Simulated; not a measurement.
We consider 1T (CdI2-type) ZrSe2, described by PBEsol (plane waves, PAW).

Settings: plane-wave cutoff 500 eV, 12×12×6 k mesh (along the axes of the cell as run), Fermi–Dirac smearing 0.05 eV, scalar-relativistic PAW data made under PBE.

Computed at the level's own relaxed cell.

Give the computed volume per atom, lattice constant a and lattice parameter c.


- volume per atom: 24.60 Å³/atom
- lattice constant a: 3.728 Å
- lattice parameter c: 6.133 Å

Measured, for comparison: lattice constant a 3.77 Å (temperature not stated, not corrected to a static lattice; as tabulated in Björkman (2014), arXiv:1406.2436); lattice parameter c 6.122 Å (temperature not stated, zero-point anharmonic expansion removed (computed with revB86b-DF2); no thermal correction; as tabulated in Björkman (2014), arXiv:1406.2436). Computed (rounded) less measured: lattice constant a -1.1 %, lattice parameter c +0.2 %. A static lattice is as a rule a little smaller and stiffer than an uncorrected measurement, which can account for part of this.

Note: the cell comes from a level without a dispersion term, which matters for the spacing of layers, chains or molecules; the cell has widely spaced layers and the level no dispersion term, so their spacing and the moduli can rest on weak binding.

The computed numbers hold no vibrational or temperature effects.

The result took around 70 core-seconds (rough).

The program is an electronic-structure code.
